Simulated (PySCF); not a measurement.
# NH3 (ammonia): wB97X-V/6-31G

What is the vertical ionisation energy of NH3 (ammonia) at wB97X-V/6-31G? 

Program for the calculation: PySCF 2.14.0.

5 further runs of the same task are left out: 5 set aside as unsound or not needed.

**What was measured.**

From NIST CCCBDB, for the gas: vertical ionisation energy 10.82 eV; dipole moment 1.47 D.

The results are compared with them further down.

## (1) The system as given

The species is NH3 (4 atoms), meant as a singlet with charge 0. As SMILES, `N`. The coordinates come from a PBE0-D4/def2-TZVP relaxation.

Bond lengths: N1–H2 1.013 Å, N1–H3 1.013 Å, N1–H4 1.013 Å. Angles: H2–N1–H3 107.1°, H2–N1–H4 107.1°, H3–N1–H4 107.1°.

## (2) The energy at wB97X-V/6-31G

File job.py:

```python
# N
from pyscf import gto, dft

mol = gto.M(
    atom='''
N     -0.069910     0.249470     0.110930
H      0.490470    -0.301820     0.749180
H     -0.887480    -0.301940    -0.118910
H      0.466920     0.354280    -0.741200
''',
    basis='6-31g',
    max_memory=1860,
    verbose=3,
)

calc0 = dft.RKS(mol)
calc0.xc = 'wb97x-v'
calc0.nlcgrids.level = 1
calc0.grids.level = 5
calc0.conv_tol = 1e-10
calc0.kernel()
if not calc0.converged:
    calc0 = calc0.newton().run(calc0.mo_coeff, calc0.mo_occ)

energy = calc0.e_tot
print('E(%s) = %.9f' % ('WB97X-V', energy))
```

On the command line:

```console
$ OMP_NUM_THREADS=1 python job.py
```

Standard output:

```text
converged SCF energy = -56.5042887895299
E(WB97X-V) = -56.504288790
```

It took 7.2 s on 1 thread of Arm Neoverse V1, shared host; peak memory 0.16 GiB.

## (3) The doublet cation, same level

File calc.py:

```python
from pyscf import gto, dft

system = gto.Mole()
system.atom = '''
N     -0.069910     0.249470     0.110930
H      0.490470    -0.301820     0.749180
H     -0.887480    -0.301940    -0.118910
H      0.466920     0.354280    -0.741200
'''
system.max_memory = 1860
system.basis = '6-31g'
system.spin = 1
system.verbose = 3
system.charge = 1
system.build()

ks = dft.UKS(system)
ks.xc = 'wb97x-v'
ks.conv_tol = 1e-10
ks.nlcgrids.level = 1
ks.grids.level = 5
ks.kernel()
if not ks.converged:
    ks = ks.newton().run(ks.mo_coeff, ks.mo_occ)

e_tot = ks.e_tot
print('E = %.10f Eh' % e_tot)
```

On the command line:

```console
$ OMP_NUM_THREADS=1 python calc.py
```

Standard output:

```text
WARN: HOMO -0.331594224781365 >= LUMO -0.331594224781364

converged SCF energy = -56.1199848343724  <S^2> = 0.75197618  2S+1 = 2.0019752
E = -56.1199848344 Eh
```

Run time: 8.7 s. Hardware: 1 thread of Arm Neoverse V1, shared host; peak memory 0.17 GiB.

## (4) Summary of results

Level: wB97X-V/6-31G.

| quantity | value |
| --- | --- |
| singlet NH3: total energy | -56.50429 Eh |
| singlet NH3: dipole moment | 2.27 D |
| singlet NH3: HOMO energy | -9.41 eV |
| singlet NH3: LUMO energy | 4.74 eV |
| singlet NH3: HOMO–LUMO gap | 14.14 eV |
| doublet cation: total energy | -56.11998 Eh |
| doublet cation: HOMO energy (highest over α and β) | -23.49 eV |
| doublet cation: LUMO energy (lowest over α and β) | -11.46 eV |
| doublet cation: ⟨S²⟩ | 0.752 |
| vertical ionisation energy (to the doublet cation) | 10.457 eV |

**Reading.** The vertical ionisation energy comes to 10.46 eV (1009 kJ/mol). −ε(HOMO) before ionisation, 9.41 eV, is 1.05 eV below this ionisation energy. The measured vertical value is 10.82 eV (NIST CCCBDB): this level is 0.36 eV (3 %) too low. At wB97X-V/6-31G: Experiment gives 1.47 D for the dipole moment (NIST CCCBDB), so the computed value is 0.80 D (54 %) too high. Mulliken charges (doublet cation) run from -0.36 on N1 to +0.45 on H2.
